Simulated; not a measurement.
In r²SCAN+D4 in a plane-wave PAW code, Zr in the hcp (Mg type) structure (P6_3/mmc) relaxes to a = 3.242 Å, c = 5.145 Å. Zr has 12 nearest neighbours from 3.18 Å (anticuboctahedral).

Electronic character: metallic (no gap).

The bulk modulus is 95.7 GPa. The relaxed-ion elastic constants in GPa are C11 = 147, C12 = 71.5, C13 = 63.2, C33 = 170, C44 = 31.4. The elastic constants imply a Debye temperature near 280 K.

Measured, for comparison: V (Å³/atom) 23.18 [static lattice; 0 K; as given in K. Lejaeghere, V. Van Speybroeck, G. Van Oost et al., Critical reviews in solid state and materials sciences (2013), arXiv:1204.2733] against 23.41; B₀ (GPa) 95.9 [static lattice; 0 K; sources disagree; as given in Vázquez-Parga, Fernández-Martínez, Viñes, J. Chem. Theory Comput. (2023), doi:10.1021/acs.jctc.3c00612] against 95.7; C11 (GPa) 155 [0 K or low temperature; 4 K; as given in Emmanuel Clouet, Physical Review B (2012), arXiv:1210.1082] against 147. The calculation is for a static lattice.

The r²SCAN+D4 relaxation kept the symmetry of its start. The run is not spin-polarised. The pairwise dispersion correction was not fitted to metals. As this level gives no gap, shear constants depend on the k-mesh and smearing (Fermi–Dirac, 0.1 eV here). Axis ratios of metals converge slowly with the k-mesh, so a and c are less sure than the volume. Scalar-relativistic: spin–orbit coupling is off unless named, which matters more the heavier the elements.

Potentials: the later of the program's two PAW sets.
